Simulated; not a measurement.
**AlB (triplet): PBE, BLYP, r2SCAN, B97M-V, PBE0, B3LYP over vertical spin and charge gaps, def2-QZVPP**

How well do these functionals follow the top wave-function level for AlB (triplet) over vertical spin and charge gaps?

Method: def2-QZVPP, all electrons in the functionals; program: unnamed code, Gaussian basis.

The runs, in order: PBE, BLYP, r2SCAN, B97M-V, PBE0, B3LYP, at charge 0, triplet; charge 0, singlet; charge 0, quintet; charge 1, doublet; charge 1, quartet.

2 further runs of the same task are left out: 2 set aside as unsound or not needed.

### Step 1. What is computed

The geometry is a PBE0/def2-TZVP stationary point (not a proven minimum).

2 atoms, charge 0, spin multiplicity 3.

Atoms are counted from 1 here; the program's logs count them from 0.

Bond lengths: B1–Al2 2.023 Å.

No dispersion term is added; B97M-V holds VV10 nonlocal correlation. B3LYP takes the VWN-RPA correlation.

The geometry shown and the zero of energy belong to the point charge 0, triplet. The yardstick, UCCSD(T), and other wave-function levels (R restricted, U unrestricted, valence and pair active spaces) come from earlier runs.

### Step 2. PBE, charge 0, triplet

Input file in.yaml:

```yaml
crystal:
  periodic: [false, false, false]
  atoms:
    - {symbol: B, position_ang: [0.000000, 0.000000, 0.000000]}
    - {symbol: Al, position_ang: [0.000000, 0.000000, 2.023407]}
basis:
  gaussian: {orbitals: "def2-QZVPP.json"}
magnetization: {spin_polarized: true, initial_magnetization: 2}
hamiltonian: {xc: {name: PBE}}
output: {orbitals: {seedname: orbitals}}
```

The run is started by

```console
> dft run in.yaml --threads 1 --pin off --events-out ev --progress --plain --max-ram 2393MiB
```

The log of the run, shortened:

```text
Functional definition: PBE
  name "PBE"
  cite "Perdew, Burke & Ernzerhof, Phys. Rev. Lett. 77, 3865 (1996) doi:10.1103/PhysRevLett.77.3865"
  parent pbe
[...]
539 factors; their error is unknown
[...]
mean field -7263.66258575 eV, -266.9346765391 hartree, gradient 1.6e-6 eV, S^2 2.068544; 6 other end points of the search recorded, 0 dependent functions left out
reference -7263.66262437 eV, -266.9346779583 hartree; 10, 8 occupied and 117, 119 virtual orbitals, 539 factors
Total energy: -7263.66262437 eV, -266.9346779583 hartree
```

Wall time 7 s (1 thread of Arm Neoverse V1, shared host).

From the report: ⟨S²⟩ of the determinant 2.069 (pure triplet: 2.00).

### Step 3. PBE, charge 0, singlet

Changes to in.yaml since step 2:

```diff
@@ -7,3 +7,3 @@
   gaussian: {orbitals: "def2-QZVPP.json"}
-magnetization: {spin_polarized: true, initial_magnetization: 2}
+magnetization: {spin_polarized: true, initial_magnetization: 0}
 hamiltonian: {xc: {name: PBE}}
```

Same command.

The log of the run, shortened:

```text
Functional definition: PBE
  name "PBE"
  cite "Perdew, Burke & Ernzerhof, Phys. Rev. Lett. 77, 3865 (1996) doi:10.1103/PhysRevLett.77.3865"
  parent pbe
[...]
539 factors; their error is unknown
[...]
mean field -7263.46394664 eV, -266.9273766862 hartree, gradient 7.2e-6 eV, S^2 1.008751; 16 other end points of the search recorded, 0 dependent functions left out
reference -7263.46398306 eV, -266.9273780247 hartree; 9, 9 occupied and 118, 118 virtual orbitals, 539 factors
Total energy: -7263.46398306 eV, -266.9273780247 hartree
```

Run time: 26 s. Hardware: 1 thread of Arm Neoverse V1, shared host.

From the report: ⟨S²⟩ of the determinant 1.009 (pure singlet: 0.00). The determinant is far from a pure spin state, so its energy mixes those of several spin states (harmless only where they are near-degenerate, as at dissociation).

From charge 0, triplet: +0.199 eV.

### Step 4. PBE, charge 0, quintet

Changes to in.yaml since step 3:

```diff
@@ -7,3 +7,3 @@
   gaussian: {orbitals: "def2-QZVPP.json"}
-magnetization: {spin_polarized: true, initial_magnetization: 0}
+magnetization: {spin_polarized: true, initial_magnetization: 4}
 hamiltonian: {xc: {name: PBE}}
```

Same command.

The log of the run, shortened:

```text
Functional definition: PBE
  name "PBE"
  cite "Perdew, Burke & Ernzerhof, Phys. Rev. Lett. 77, 3865 (1996) doi:10.1103/PhysRevLett.77.3865"
  parent pbe
[...]
539 factors; their error is unknown
[...]
mean field -7262.56718238 eV, -266.8944212076 hartree, gradient 2.4e-5 eV, S^2 6.000969; 0 other end points of the search recorded, 0 dependent functions left out
reference -7262.56722385 eV, -266.8944227317 hartree; 11, 7 occupied and 116, 120 virtual orbitals, 539 factors
Total energy: -7262.56722385 eV, -266.8944227317 hartree
```

Wall time 2.5 s (1 thread of Arm Neoverse V1, shared host).

From the report: ⟨S²⟩ of the determinant 6.001 (pure quintet: 6.00).

From charge 0, triplet: +1.095 eV.

### Step 5. PBE, charge 1, doublet

Changes to in.yaml since step 4:

```diff
@@ -7,3 +7,4 @@
   gaussian: {orbitals: "def2-QZVPP.json"}
-magnetization: {spin_polarized: true, initial_magnetization: 4}
+total_charge: 1
+magnetization: {spin_polarized: true, initial_magnetization: 1}
 hamiltonian: {xc: {name: PBE}}
```

Same command.

The log of the run, shortened:

```text
Functional definition: PBE
  name "PBE"
  cite "Perdew, Burke & Ernzerhof, Phys. Rev. Lett. 77, 3865 (1996) doi:10.1103/PhysRevLett.77.3865"
  parent pbe
[...]
539 factors; their error is unknown
[...]
mean field -7255.75860455 eV, -266.6442105876 hartree, gradient 1.1e-5 eV, S^2 0.837394; 13 other end points of the search recorded, 0 dependent functions left out
reference -7255.75864494 eV, -266.6442120717 hartree; 9, 8 occupied and 118, 119 virtual orbitals, 539 factors
Total energy: -7255.75864494 eV, -266.6442120717 hartree
```

It took 16 s on 1 thread of Arm Neoverse V1, shared host.

From the report: ⟨S²⟩ of the determinant 0.837 (pure doublet: 0.75).

From charge 0, triplet: +7.904 eV.

### Step 6. PBE, charge 1, quartet

Changes to in.yaml since step 5:

```diff
@@ -8,3 +8,3 @@
 total_charge: 1
-magnetization: {spin_polarized: true, initial_magnetization: 1}
+magnetization: {spin_polarized: true, initial_magnetization: 3}
 hamiltonian: {xc: {name: PBE}}
```

Launched as before.

The log of the run, shortened:

```text
Functional definition: PBE
  name "PBE"
  cite "Perdew, Burke & Ernzerhof, Phys. Rev. Lett. 77, 3865 (1996) doi:10.1103/PhysRevLett.77.3865"
  parent pbe
[...]
539 factors; their error is unknown
[...]
mean field -7254.59787080 eV, -266.6015544088 hartree, gradient 9.2e-6 eV, S^2 3.760909; 9 other end points of the search recorded, 0 dependent functions left out
reference -7254.59791765 eV, -266.6015561305 hartree; 10, 7 occupied and 117, 120 virtual orbitals, 539 factors
Total energy: -7254.59791765 eV, -266.6015561305 hartree
```

It took 14 s on 1 thread of Arm Neoverse V1, shared host.

From the report: ⟨S²⟩ of the determinant 3.761 (pure quartet: 3.75).

From charge 0, triplet: +9.065 eV.

### Step 7. BLYP, charge 0, triplet

Input file in.yaml:

```yaml
crystal:
  periodic: [false, false, false]
  atoms:
    - {symbol: B, position_ang: [0.000000, 0.000000, 0.000000]}
    - {symbol: Al, position_ang: [0.000000, 0.000000, 2.023407]}
basis:
  gaussian: {orbitals: "def2-QZVPP.json"}
magnetization: {spin_polarized: true, initial_magnetization: 2}
hamiltonian: {xc: {name: BLYP}}
```

The command is unchanged.

The log of the run, shortened:

```text
Functional definition: BLYP
  name "BLYP"
  cite "Becke, Phys. Rev. A 38, 3098 (1988) doi:10.1103/PhysRevA.38.3098"
  cite "Lee, Yang & Parr, Phys. Rev. B 37, 785 (1988) doi:10.1103/PhysRevB.37.785"
[...]
539 factors; their error is unknown
[...]
mean field -7268.43204143 eV, -267.1099508025 hartree, gradient 1.3e-6 eV, S^2 2.027571; 6 other end points of the search recorded, 0 dependent functions left out
reference -7268.43228360 eV, -267.1099597019 hartree; 10, 8 occupied and 117, 119 virtual orbitals, 539 factors
Total energy: -7268.43228360 eV, -267.1099597019 hartree
```

Run time: 9.5 s. Hardware: 1 thread of Arm Neoverse V1, shared host.

From the report: ⟨S²⟩ of the determinant 2.028 (pure triplet: 2.00).

### Step 8. BLYP, charge 0, singlet

Changes to in.yaml since step 7:

```diff
@@ -7,3 +7,3 @@
   gaussian: {orbitals: "def2-QZVPP.json"}
-magnetization: {spin_polarized: true, initial_magnetization: 2}
+magnetization: {spin_polarized: true, initial_magnetization: 0}
 hamiltonian: {xc: {name: BLYP}}
```

Same command.

The log of the run, shortened:

```text
Functional definition: BLYP
  name "BLYP"
  cite "Becke, Phys. Rev. A 38, 3098 (1988) doi:10.1103/PhysRevA.38.3098"
  cite "Lee, Yang & Parr, Phys. Rev. B 37, 785 (1988) doi:10.1103/PhysRevB.37.785"
[...]
539 factors; their error is unknown
[...]
mean field -7268.29552905 eV, -267.1049340650 hartree, gradient 4.1e-6 eV, S^2 1.006294; 14 other end points of the search recorded, 0 dependent functions left out
reference -7268.29576896 eV, -267.1049428814 hartree; 9, 9 occupied and 118, 118 virtual orbitals, 539 factors
Total energy: -7268.29576896 eV, -267.1049428814 hartree
```

Run time: 26 s. Hardware: 1 thread of Arm Neoverse V1, shared host.

From the report: ⟨S²⟩ of the determinant 1.006 (pure singlet: 0.00). The determinant is far from a pure spin state, so its energy mixes those of several spin states (harmless only where they are near-degenerate, as at dissociation).

From charge 0, triplet: +0.137 eV.

### Step 9. BLYP, charge 0, quintet

Changes to in.yaml since step 8:

```diff
@@ -7,3 +7,3 @@
   gaussian: {orbitals: "def2-QZVPP.json"}
-magnetization: {spin_polarized: true, initial_magnetization: 0}
+magnetization: {spin_polarized: true, initial_magnetization: 4}
 hamiltonian: {xc: {name: BLYP}}
```

Launched as before.

The log of the run, shortened:

```text
Functional definition: BLYP
  name "BLYP"
  cite "Becke, Phys. Rev. A 38, 3098 (1988) doi:10.1103/PhysRevA.38.3098"
  cite "Lee, Yang & Parr, Phys. Rev. B 37, 785 (1988) doi:10.1103/PhysRevB.37.785"
[...]
539 factors; their error is unknown
[...]
mean field -7267.05784201 eV, -267.0594499052 hartree, gradient 2.3e-5 eV, S^2 6.001402; 0 other end points of the search recorded, 0 dependent functions left out
reference -7267.05808408 eV, -267.0594588011 hartree; 11, 7 occupied and 116, 120 virtual orbitals, 539 factors
Total energy: -7267.05808408 eV, -267.0594588011 hartree
```

It took 2.9 s on 1 thread of Arm Neoverse V1, shared host.

From the report: ⟨S²⟩ of the determinant 6.001 (pure quintet: 6.00).

From charge 0, triplet: +1.374 eV.

### Step 10. BLYP, charge 1, doublet

Changes to in.yaml since step 9:

```diff
@@ -7,3 +7,4 @@
   gaussian: {orbitals: "def2-QZVPP.json"}
-magnetization: {spin_polarized: true, initial_magnetization: 4}
+total_charge: 1
+magnetization: {spin_polarized: true, initial_magnetization: 1}
 hamiltonian: {xc: {name: BLYP}}
```

Same command.

The log of the run, shortened:

```text
Functional definition: BLYP
  name "BLYP"
  cite "Becke, Phys. Rev. A 38, 3098 (1988) doi:10.1103/PhysRevA.38.3098"
  cite "Lee, Yang & Parr, Phys. Rev. B 37, 785 (1988) doi:10.1103/PhysRevB.37.785"
[...]
539 factors; their error is unknown
[...]
mean field -7260.81386017 eV, -266.8299878050 hartree, gradient 1.4e-5 eV, S^2 0.786032; 12 other end points of the search recorded, 0 dependent functions left out
reference -7260.81412536 eV, -266.8299975504 hartree; 9, 8 occupied and 118, 119 virtual orbitals, 539 factors
Total energy: -7260.81412536 eV, -266.8299975504 hartree
```

Wall time 17 s (1 thread of Arm Neoverse V1, shared host).

From the report: ⟨S²⟩ of the determinant 0.786 (pure doublet: 0.75).

From charge 0, triplet: +7.618 eV.

### Step 11. BLYP, charge 1, quartet

Changes to in.yaml since step 10:

```diff
@@ -8,3 +8,3 @@
 total_charge: 1
-magnetization: {spin_polarized: true, initial_magnetization: 1}
+magnetization: {spin_polarized: true, initial_magnetization: 3}
 hamiltonian: {xc: {name: BLYP}}
```

Launched as before.

The log of the run, shortened:

```text
Functional definition: BLYP
  name "BLYP"
  cite "Becke, Phys. Rev. A 38, 3098 (1988) doi:10.1103/PhysRevA.38.3098"
  cite "Lee, Yang & Parr, Phys. Rev. B 37, 785 (1988) doi:10.1103/PhysRevB.37.785"
[...]
539 factors; their error is unknown
[...]
mean field -7259.44341041 eV, -266.7796247052 hartree, gradient 4.1e-6 eV, S^2 3.751866; 9 other end points of the search recorded, 0 dependent functions left out
reference -7259.44367880 eV, -266.7796345684 hartree; 10, 7 occupied and 117, 120 virtual orbitals, 539 factors
Total energy: -7259.44367880 eV, -266.7796345684 hartree
```

It took 19 s on 1 thread of Arm Neoverse V1, shared host.

From the report: ⟨S²⟩ of the determinant 3.752 (pure quartet: 3.75).

From charge 0, triplet: +8.989 eV.

### Step 12. r2SCAN, charge 0, triplet

Input file in.yaml:

```yaml
crystal:
  periodic: [false, false, false]
  atoms:
    - {symbol: B, position_ang: [0.000000, 0.000000, 0.000000]}
    - {symbol: Al, position_ang: [0.000000, 0.000000, 2.023407]}
basis:
  gaussian: {orbitals: "def2-QZVPP.json"}
magnetization: {spin_polarized: true, initial_magnetization: 2}
hamiltonian: {xc: {name: r2SCAN}}
```

The command is unchanged.

The log of the run, shortened:

```text
Functional definition: r2SCAN
  name "r2SCAN"
  cite "Furness, Kaplan, Ning, Perdew & Sun, J. Phys. Chem. Lett. 11, 8208 (2020) doi:10.1021/acs.jpclett.0c02405"
  cite "Furness, Kaplan, Ning, Perdew & Sun, J. Phys. Chem. Lett. 11, 9248 (2020) doi:10.1021/acs.jpclett.0c03077"
  parent r2scan
[...]
539 factors; their error is unknown
[...]
mean field -7267.17407549 eV, -267.0637214066 hartree, gradient 1.1e-5 eV, S^2 2.328630; 10 other end points of the search recorded, 0 dependent functions left out
reference -7267.17409652 eV, -267.0637221798 hartree; 10, 8 occupied and 117, 119 virtual orbitals, 539 factors
Total energy: -7267.17409652 eV, -267.0637221798 hartree
```

It took 33 s on 1 thread of Arm Neoverse V1, shared host; peak memory 0.27 GiB.

From the report: ⟨S²⟩ of the determinant 2.329 (pure triplet: 2.00).

### Step 13. r2SCAN, charge 0, singlet

Changes to in.yaml since step 12:

```diff
@@ -7,3 +7,3 @@
   gaussian: {orbitals: "def2-QZVPP.json"}
-magnetization: {spin_polarized: true, initial_magnetization: 2}
+magnetization: {spin_polarized: true, initial_magnetization: 0}
 hamiltonian: {xc: {name: r2SCAN}}
```

The command is unchanged.

The log of the run, shortened:

```text
Functional definition: r2SCAN
  name "r2SCAN"
  cite "Furness, Kaplan, Ning, Perdew & Sun, J. Phys. Chem. Lett. 11, 8208 (2020) doi:10.1021/acs.jpclett.0c02405"
  cite "Furness, Kaplan, Ning, Perdew & Sun, J. Phys. Chem. Lett. 11, 9248 (2020) doi:10.1021/acs.jpclett.0c03077"
  parent r2scan
[...]
539 factors; their error is unknown
[...]
mean field -7266.93627049 eV, -267.0549822340 hartree, gradient 3.1e-6 eV, S^2 1.185566; 20 other end points of the search recorded, 0 dependent functions left out
reference -7266.93629132 eV, -267.0549829997 hartree; 9, 9 occupied and 118, 118 virtual orbitals, 539 factors
Total energy: -7266.93629132 eV, -267.0549829997 hartree
```

Run time: 87 s. Hardware: 1 thread of Arm Neoverse V1, shared host; peak memory 0.26 GiB.

From the report: ⟨S²⟩ of the determinant 1.186 (pure singlet: 0.00). The determinant is far from a pure spin state, so its energy mixes those of several spin states (harmless only where they are near-degenerate, as at dissociation).

From charge 0, triplet: +0.238 eV.

### Step 14. r2SCAN, charge 0, quintet

Changes to in.yaml since step 13:

```diff
@@ -7,3 +7,3 @@
   gaussian: {orbitals: "def2-QZVPP.json"}
-magnetization: {spin_polarized: true, initial_magnetization: 0}
+magnetization: {spin_polarized: true, initial_magnetization: 4}
 hamiltonian: {xc: {name: r2SCAN}}
```

Launched as before.

The log of the run, shortened:

```text
Functional definition: r2SCAN
  name "r2SCAN"
  cite "Furness, Kaplan, Ning, Perdew & Sun, J. Phys. Chem. Lett. 11, 8208 (2020) doi:10.1021/acs.jpclett.0c02405"
  cite "Furness, Kaplan, Ning, Perdew & Sun, J. Phys. Chem. Lett. 11, 9248 (2020) doi:10.1021/acs.jpclett.0c03077"
  parent r2scan
[...]
539 factors; their error is unknown
[...]
mean field -7266.34706459 eV, -267.0333293168 hartree, gradient 4.8e-5 eV, S^2 6.001808; 0 other end points of the search recorded, 0 dependent functions left out
reference -7266.34708562 eV, -267.0333300895 hartree; 11, 7 occupied and 116, 120 virtual orbitals, 539 factors
Total energy: -7266.34708562 eV, -267.0333300895 hartree
```

Run time: 6 s. Hardware: 1 thread of Arm Neoverse V1, shared host.

From the report: ⟨S²⟩ of the determinant 6.002 (pure quintet: 6.00).

From charge 0, triplet: +0.827 eV.

### Step 15. r2SCAN, charge 1, doublet

Changes to in.yaml since step 14:

```diff
@@ -7,3 +7,4 @@
   gaussian: {orbitals: "def2-QZVPP.json"}
-magnetization: {spin_polarized: true, initial_magnetization: 4}
+total_charge: 1
+magnetization: {spin_polarized: true, initial_magnetization: 1}
 hamiltonian: {xc: {name: r2SCAN}}
```

The command is unchanged.

The log of the run, shortened:

```text
Functional definition: r2SCAN
  name "r2SCAN"
  cite "Furness, Kaplan, Ning, Perdew & Sun, J. Phys. Chem. Lett. 11, 8208 (2020) doi:10.1021/acs.jpclett.0c02405"
  cite "Furness, Kaplan, Ning, Perdew & Sun, J. Phys. Chem. Lett. 11, 9248 (2020) doi:10.1021/acs.jpclett.0c03077"
  parent r2scan
[...]
539 factors; their error is unknown
[...]
mean field -7259.22403935 eV, -266.7715629674 hartree, gradient 1.4e-5 eV, S^2 1.195208; 9 other end points of the search recorded, 0 dependent functions left out
reference -7259.22405495 eV, -266.7715635405 hartree; 9, 8 occupied and 118, 119 virtual orbitals, 539 factors
Total energy: -7259.22405495 eV, -266.7715635405 hartree
```

It took 37 s on 1 thread of Arm Neoverse V1, shared host; peak memory 0.25 GiB.

From the report: ⟨S²⟩ of the determinant 1.195 (pure doublet: 0.75).

From charge 0, triplet: +7.950 eV.

### Step 16. r2SCAN, charge 1, quartet

Changes to in.yaml since step 15:

```diff
@@ -8,3 +8,3 @@
 total_charge: 1
-magnetization: {spin_polarized: true, initial_magnetization: 1}
+magnetization: {spin_polarized: true, initial_magnetization: 3}
 hamiltonian: {xc: {name: r2SCAN}}
```

Same command.

The log of the run, shortened:

```text
Functional definition: r2SCAN
  name "r2SCAN"
  cite "Furness, Kaplan, Ning, Perdew & Sun, J. Phys. Chem. Lett. 11, 8208 (2020) doi:10.1021/acs.jpclett.0c02405"
  cite "Furness, Kaplan, Ning, Perdew & Sun, J. Phys. Chem. Lett. 11, 9248 (2020) doi:10.1021/acs.jpclett.0c03077"
  parent r2scan
[...]
539 factors; their error is unknown
[...]
mean field -7258.37999212 eV, -266.7405448037 hartree, gradient 1.6e-6 eV, S^2 3.759868; 9 other end points of the search recorded, 0 dependent functions left out
reference -7258.38000831 eV, -266.7405453987 hartree; 10, 7 occupied and 117, 120 virtual orbitals, 539 factors
Total energy: -7258.38000831 eV, -266.7405453987 hartree
```

Wall time 45 s (1 thread of Arm Neoverse V1, shared host).

From the report: ⟨S²⟩ of the determinant 3.760 (pure quartet: 3.75).

From charge 0, triplet: +8.794 eV.

### Step 17. B97M-V, charge 0, triplet

Input file in.yaml:

```yaml
crystal:
  periodic: [false, false, false]
  atoms:
    - {symbol: B, position_ang: [0.000000, 0.000000, 0.000000]}
    - {symbol: Al, position_ang: [0.000000, 0.000000, 2.023407]}
basis:
  gaussian: {orbitals: "def2-QZVPP.json"}
magnetization: {spin_polarized: true, initial_magnetization: 2}
hamiltonian: {xc: {name: B97M-V}}
```

Launched as before.

The log of the run, shortened:

```text
Functional definition: B97M-V
  name "B97M-V"
  cite "Mardirossian & Head-Gordon, J. Chem. Phys. 142, 074111 (2015) doi:10.1063/1.4907719"
  cite "Becke, J. Chem. Phys. 107, 8554 (1997) doi:10.1063/1.475007"
  cite "Vydrov & Van Voorhis, J. Chem. Phys. 133, 244103 (2010) doi:10.1063/1.3521275"
  # Of w^i u^j: cxij and so on, Table III.
[...]
  gx(w, u) = cx00 + cx01*u + cx02*u^2 + (cx10 + cx11*u)*w
[...]
  gos(w, u) = cos00 + cos01*u + cos03*u^3 + cos10*w + cos32*w^3*u^2
[...]
      + integral(e_c_pw_mod_opposite_spin*gos(b97_w_opposite, b97_u_opposite)) + vv10(b, c)
539 factors; their error is unknown
[...]
mean field -7267.05896226 eV, -267.0594910736 hartree, gradient 1.3e-5 eV, S^2 2.113188; 6 other end points of the search recorded, 0 dependent functions left out
reference -7267.05901775 eV, -267.0594931127 hartree; 10, 8 occupied and 117, 119 virtual orbitals, 539 factors
Total energy: -7267.05901775 eV, -267.0594931127 hartree
```

It took 22 s on 1 thread of Arm Neoverse V1, shared host; peak memory 0.25 GiB.

From the report: ⟨S²⟩ of the determinant 2.113 (pure triplet: 2.00).

### Step 18. B97M-V, charge 0, singlet

Changes to in.yaml since step 17:

```diff
@@ -7,3 +7,3 @@
   gaussian: {orbitals: "def2-QZVPP.json"}
-magnetization: {spin_polarized: true, initial_magnetization: 2}
+magnetization: {spin_polarized: true, initial_magnetization: 0}
 hamiltonian: {xc: {name: B97M-V}}
```

The command is unchanged.

The log of the run, shortened:

```text
Functional definition: B97M-V
  name "B97M-V"
  cite "Mardirossian & Head-Gordon, J. Chem. Phys. 142, 074111 (2015) doi:10.1063/1.4907719"
  cite "Becke, J. Chem. Phys. 107, 8554 (1997) doi:10.1063/1.475007"
  cite "Vydrov & Van Voorhis, J. Chem. Phys. 133, 244103 (2010) doi:10.1063/1.3521275"
  # Of w^i u^j: cxij and so on, Table III.
[...]
  gx(w, u) = cx00 + cx01*u + cx02*u^2 + (cx10 + cx11*u)*w
[...]
  gos(w, u) = cos00 + cos01*u + cos03*u^3 + cos10*w + cos32*w^3*u^2
[...]
      + integral(e_c_pw_mod_opposite_spin*gos(b97_w_opposite, b97_u_opposite)) + vv10(b, c)
539 factors; their error is unknown
[...]
mean field -7266.69809910 eV, -267.0462295971 hartree, gradient 5.6e-6 eV, S^2 1.007605; 12 other end points of the search recorded, 0 dependent functions left out
reference -7266.69815188 eV, -267.0462315368 hartree; 9, 9 occupied and 118, 118 virtual orbitals, 539 factors
Total energy: -7266.69815188 eV, -267.0462315368 hartree
```

It took 1.9 min on 1 thread of Arm Neoverse V1, shared host; peak memory 0.32 GiB.

From the report: ⟨S²⟩ of the determinant 1.008 (pure singlet: 0.00). The determinant is far from a pure spin state, so its energy mixes those of several spin states (harmless only where they are near-degenerate, as at dissociation).

From charge 0, triplet: +0.361 eV.

[end of part 1 of 2]
